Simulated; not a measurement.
# BHO+ (doublet): correlated methods under varied settings

Aim: run BHO+ (doublet) at one geometry under a spread of methods and options, and see what each costs and gives.

The runs use an electronic-structure code, Gaussian basis; the settings change from run to run.

9 further runs of the same task are left out: 2 that didn't finish, 7 set aside as unsound or not needed.

### 1 What is computed

The geometry is a PBE0/def2-TZVP stationary point (not a proven minimum) of the parent state, kept for this charge and spin.

3 atoms, charge 1, spin multiplicity 2.

Atoms are counted from 1 here; the program's logs count them from 0.

Bond lengths: B1–O2 1.198 Å, B1–H3 1.173 Å. Angles: O2–B1–H3 180.0°.

### 2 CISD/6-31G

Input file in.yaml:

```yaml
crystal:
  periodic: [false, false, false]
  atoms:
    - {symbol: B, position_ang: [0.000000, 0.000000, 0.008418]}
    - {symbol: O, position_ang: [0.000000, 0.000000, -1.189543]}
    - {symbol: H, position_ang: [0.000000, 0.000000, 1.181125]}
basis:
  gaussian: {orbitals: 6-31G, point_charges: [{charge: 1.00, position_ang: [4.320, 0.962, -0.591]}]}
total_charge: 1
magnetization: {spin_polarized: false, initial_magnetization: 1}
hamiltonian: {pseudopotentials: {relativity: none}}
correlation: {active_space: {ras: {orbitals: [4, 1, 13], electrons: 9, max_holes: 2, max_particles: 2}, fixed_orbitals: true}}
output: {forces: true}
```

Run with:

```
dft run in.yaml --threads 1 --pin off --events-out ev --progress --plain --max-ram 2393MiB
```

Log:

```text
Functional definition: HF
  name "HF"
  cite "Fock, Z. Phys. 61, 126 (1930) doi:10.1007/BF01340294"
  parent pbe
  exchange = exact_x
  correlation = 0
233 factors; integrals over basis functions are off by at most 1.9e-4 eV
mean field evaluation 1: about -2691.8921 eV, gradient 7.3e1 eV
mean field evaluation 2: about -2691.9045 eV, gradient 7.3e1 eV
mean field evaluation 4: about -2708.2739 eV, gradient 1.8e1 eV
mean field evaluation 8: about -2709.3511 eV, gradient 1.0e-1 eV
mean field evaluation 16: about -2709.3281 eV, gradient 2.3e-1 eV
mean field evaluation 32: about -2708.4953 eV, gradient 4.4e0 eV
mean field evaluation 64: about -2709.3088 eV, gradient 2.1e-1 eV
mean field -2709.35116144 eV, -99.5668187187 hartree, gradient 2.7e-6 eV, S^2 0.750000; 8 other end points of the search recorded, 0 dependent functions left out
reference -2709.35116144 eV, -99.5668187187 hartree; 7, 6 occupied and 13, 14 virtual orbitals, 233 factors
state -2712.95436237 eV, -99.6992339105 hartree
the calculation of the forces begins
Total energy: -2712.95436237 eV, -99.6992339105 hartree
Atom 0 at     0.000000     0.000000     0.008418 Å, force    -0.703587    -0.156679    10.699506 eV/Å
Atom 1 at     0.000000     0.000000    -1.189543 Å, force     0.030462     0.006784   -10.664190 eV/Å
Atom 2 at     0.000000     0.000000     1.181125 Å, force     0.006286     0.001400     0.063952 eV/Å
Dipole moment:    -0.045803    -0.010200     0.667278 e Å
```

Run time: 0.42 s. Hardware: 1 thread of Arm Neoverse V2, shared host.

From the report: 7,350 determinants.

### 3 MRCISD+Q(relaxed)(1,3)/6-31G

Input file in.yaml:

```yaml
crystal:
  periodic: [false, false, false]
  atoms:
    - {symbol: B, position_ang: [0.000000, 0.000000, 0.008418]}
    - {symbol: O, position_ang: [0.000000, 0.000000, -1.189543]}
    - {symbol: H, position_ang: [0.000000, 0.000000, 1.181125]}
basis:
  gaussian: {orbitals: 6-31G}
total_charge: 1
magnetization: {spin_polarized: false, initial_magnetization: 1}
hamiltonian: {pseudopotentials: {relativity: none}}
correlation: {method: fic_mrcisd_q_relaxed, electrons: outside_noble_gas, active_space: {window: {electrons: 1, orbitals: 3}}}
```

Launched as before.

Log:

```text
Functional definition: HF
  name "HF"
  cite "Fock, Z. Phys. 61, 126 (1930) doi:10.1007/BF01340294"
  parent pbe
  exchange = exact_x
  correlation = 0
233 factors; integrals over basis functions are off by at most 1.9e-4 eV
mean field evaluation 1: about -2695.0076 eV, gradient 7.3e1 eV
mean field evaluation 2: about -2695.0200 eV, gradient 7.3e1 eV
mean field evaluation 4: about -2711.4612 eV, gradient 1.8e1 eV
mean field evaluation 8: about -2712.5327 eV, gradient 1.0e-1 eV
mean field evaluation 16: about -2695.0076 eV, gradient 7.3e1 eV
mean field evaluation 32: about -2712.5327 eV, gradient 2.7e-4 eV
mean field evaluation 64: about -2695.0076 eV, gradient 7.3e1 eV
mean field -2712.53273417 eV, -99.6837393599 hartree, gradient 2.1e-6 eV, S^2 0.750000; 4 other end points of the search recorded, 0 dependent functions left out
reference -2712.53273417 eV, -99.6837393599 hartree; 7, 6 occupied and 13, 14 virtual orbitals, 233 factors
state -2712.53273417 eV, -99.6837393599 hartree
contracted CI cycle   1: correlation 0.00000000 eV, 0.0000000000 hartree, residual 1.74e1 eV
contracted CI cycle   2: correlation -3.38256764 eV, -0.1243070679 hartree, residual 3.07e0 eV
contracted CI cycle   3: correlation -3.56609950 eV, -0.1310517394 hartree, residual 1.25e0 eV
contracted CI cycle   4: correlation -3.59401074 eV, -0.1320774584 hartree, residual 3.56e-1 eV
contracted CI cycle   5: correlation -3.59647005 eV, -0.1321678367 hartree, residual 1.13e-1 eV
contracted CI cycle   6: correlation -3.59674127 eV, -0.1321778036 hartree, residual 3.80e-2 eV
contracted CI cycle   7: correlation -3.59677053 eV, -0.1321788790 hartree, residual 1.25e-2 eV
contracted CI cycle   8: correlation -3.59677433 eV, -0.1321790186 hartree, residual 5.69e-3 eV
contracted CI cycle   9: correlation -3.59677504 eV, -0.1321790447 hartree, residual 2.02e-3 eV
contracted CI cycle  10: correlation -3.59677514 eV, -0.1321790482 hartree, residual 7.39e-4 eV
state -2712.53273417 eV, -99.6837393599 hartree; corrected -2716.33296670 eV, -99.8233953298 hartree
WARN: 2 active orbitals are nearly empty or full. The corrections depend on them more than the energy does, and are more stable in an active space without them
Total energy: -2716.33296670 eV, -99.8233953298 hartree
```

Wall time 0.36 s (1 thread of Arm Neoverse V2, shared host).

From the report: 2 determinants; active occupations 1.00, 0.00, 0.00. The report marks this result as in doubt.

### 4 HF/6-31G

in.yaml, as its differences from that of step 3:

```diff
@@ -10,3 +10,3 @@
 magnetization: {spin_polarized: false, initial_magnetization: 1}
-hamiltonian: {pseudopotentials: {relativity: none}}
-correlation: {method: fic_mrcisd_q_relaxed, electrons: outside_noble_gas, active_space: {window: {electrons: 1, orbitals: 3}}}
+hamiltonian: {xc: hf}
+output: {forces: true, orbitals: {seedname: orbitals}}
```

Launched as before.

Log:

```text
Functional definition: HF
  name "HF"
  cite "Fock, Z. Phys. 61, 126 (1930) doi:10.1007/BF01340294"
  parent pbe
  exchange = exact_x
  correlation = 0
233 factors; integrals over basis functions are off by at most 1.9e-4 eV
mean field evaluation 1: about -2695.0076 eV, gradient 7.3e1 eV
mean field evaluation 2: about -2695.0200 eV, gradient 7.3e1 eV
mean field evaluation 4: about -2711.4612 eV, gradient 1.8e1 eV
mean field evaluation 8: about -2712.5327 eV, gradient 1.0e-1 eV
mean field evaluation 16: about -2706.9843 eV, gradient 1.4e1 eV
mean field evaluation 32: about -2712.4996 eV, gradient 2.5e0 eV
mean field -2712.53273417 eV, -99.6837393599 hartree, gradient 1.4e-5 eV, S^2 0.750000; 2 other end points of the search recorded, 0 dependent functions left out
the calculation of the forces begins
reference -2712.53273417 eV, -99.6837393599 hartree; 7, 6 occupied and 13, 14 virtual orbitals, 233 factors
Total energy: -2712.53273417 eV, -99.6837393599 hartree
Atom 0 at     0.000000     0.000000     0.008418 Å, force    -0.000000    -0.000000     9.911452 eV/Å
Atom 1 at     0.000000     0.000000    -1.189543 Å, force     0.000000     0.000000    -9.434593 eV/Å
Atom 2 at     0.000000     0.000000     1.181125 Å, force     0.000000     0.000000    -0.476859 eV/Å
Dipole moment:    -0.000000     0.000000     0.752066 e Å
```

It took 0.12 s on 1 thread of Arm Neoverse V2, shared host.

### 5 MP2 on UHF/6-31G

in.yaml, as its differences from that of step 4:

```diff
@@ -9,4 +9,4 @@
 total_charge: 1
-magnetization: {spin_polarized: false, initial_magnetization: 1}
-hamiltonian: {xc: hf}
-output: {forces: true, orbitals: {seedname: orbitals}}
+magnetization: {spin_polarized: true, initial_magnetization: 1}
+correlation: {method: mp2, electrons: valence}
+output: {forces: true}
```

Same command.

Log:

```text
Functional definition: HF
  name "HF"
  cite "Fock, Z. Phys. 61, 126 (1930) doi:10.1007/BF01340294"
  parent pbe
  exchange = exact_x
  correlation = 0
233 factors; integrals over basis functions are off by at most 1.9e-4 eV
mean field evaluation 1: about -2695.0466 eV, gradient 5.4e1 eV
mean field evaluation 2: about -2695.0595 eV, gradient 5.4e1 eV
mean field evaluation 4: about -2708.7110 eV, gradient 5.9e0 eV
mean field evaluation 8: about -2710.9402 eV, gradient 2.1e0 eV
mean field evaluation 16: about -2710.9885 eV, gradient 1.5e-6 eV
mean field evaluation 32: about -2710.2107 eV, gradient 1.1e1 eV
mean field evaluation 64: about -2712.5393 eV, gradient 1.5e0 eV
mean field evaluation 96: about -2710.0686 eV, gradient 5.4e0 eV
mean field -2712.56409997 eV, -99.6848920320 hartree, gradient 5.1e-6 eV, S^2 0.754878; 8 other end points of the search recorded, 0 dependent functions left out
2 core orbitals not correlated: weight in the atoms' cores, before any rotation towards them, 1.000 or more for the frozen orbitals, at most 0.000 for the correlated occupied ones
reference -2712.56409997 eV, -99.6848920320 hartree; 5, 4 occupied and 13, 14 virtual orbitals, 233 factors
second order -3.30996835 eV of doubles, -0.00000000 eV of singles
the calculation of the forces begins
Total energy: -2715.87406832 eV, -99.8065311251 hartree
Atom 0 at     0.000000     0.000000     0.008418 Å, force    -0.000000     0.000000    10.871494 eV/Å
Atom 1 at     0.000000     0.000000    -1.189543 Å, force     0.000000    -0.000000   -10.739034 eV/Å
Atom 2 at     0.000000     0.000000     1.181125 Å, force     0.000000    -0.000000    -0.132460 eV/Å
Dipole moment:    -0.000000     0.000000     0.652424 e Å
```

Run time: 0.21 s. Hardware: 1 thread of Arm Neoverse V2, shared host.

From the report: ⟨S²⟩ of the determinant 0.755 (pure doublet: 0.75).

### 6 MRCISD+Q(1,2)/6-31G

in.yaml, as its differences from that of step 5:

```diff
@@ -9,4 +9,3 @@
 total_charge: 1
-magnetization: {spin_polarized: true, initial_magnetization: 1}
-correlation: {method: mp2, electrons: valence}
-output: {forces: true}
+magnetization: {spin_polarized: false, initial_magnetization: 1}
+correlation: {method: fic_mrcisd_q, electrons: outside_noble_gas, active_space: {window: {electrons: 1, orbitals: 2}}}
```

The command is unchanged.

Log:

```text
Functional definition: HF
  name "HF"
  cite "Fock, Z. Phys. 61, 126 (1930) doi:10.1007/BF01340294"
  parent pbe
  exchange = exact_x
  correlation = 0
233 factors; integrals over basis functions are off by at most 1.9e-4 eV
mean field evaluation 1: about -2695.0076 eV, gradient 7.3e1 eV
mean field evaluation 2: about -2695.0200 eV, gradient 7.3e1 eV
mean field evaluation 4: about -2711.4612 eV, gradient 1.8e1 eV
mean field evaluation 8: about -2712.5327 eV, gradient 1.0e-1 eV
mean field evaluation 16: about -2695.0076 eV, gradient 7.3e1 eV
mean field evaluation 32: about -2712.5327 eV, gradient 2.7e-4 eV
mean field evaluation 64: about -2695.0076 eV, gradient 7.3e1 eV
mean field -2712.53273417 eV, -99.6837393599 hartree, gradient 2.1e-6 eV, S^2 0.750000; 4 other end points of the search recorded, 0 dependent functions left out
reference -2712.53273417 eV, -99.6837393599 hartree; 7, 6 occupied and 13, 14 virtual orbitals, 233 factors
state -2712.53273417 eV, -99.6837393599 hartree
contracted CI cycle   1: correlation 0.00000000 eV, 0.0000000000 hartree, residual 1.74e1 eV
contracted CI cycle   2: correlation -3.39740269 eV, -0.1248522461 hartree, residual 2.93e0 eV
contracted CI cycle   3: correlation -3.57383463 eV, -0.1313360003 hartree, residual 1.11e0 eV
contracted CI cycle   4: correlation -3.59499008 eV, -0.1321134486 hartree, residual 2.86e-1 eV
contracted CI cycle   5: correlation -3.59667387 eV, -0.1321753269 hartree, residual 7.03e-2 eV
contracted CI cycle   6: correlation -3.59676491 eV, -0.1321786725 hartree, residual 2.22e-2 eV
contracted CI cycle   7: correlation -3.59677383 eV, -0.1321790001 hartree, residual 6.95e-3 eV
contracted CI cycle   8: correlation -3.59677499 eV, -0.1321790429 hartree, residual 2.67e-3 eV
contracted CI cycle   9: correlation -3.59677513 eV, -0.1321790480 hartree, residual 8.31e-4 eV
state -2712.53273417 eV, -99.6837393599 hartree; corrected -2716.33682836 eV, -99.8235372429 hartree
WARN: 1 active orbitals are nearly empty or full. The corrections depend on them more than the energy does, and are more stable in an active space without them
Total energy: -2716.33682836 eV, -99.8235372429 hartree
```

Run time: 0.39 s. Hardware: 1 thread of Arm Neoverse V2, shared host.

From the report: 1 determinant; active occupations 1.00, 0.00. The report marks this result as in doubt.

(Continued in part 2 of 2.)
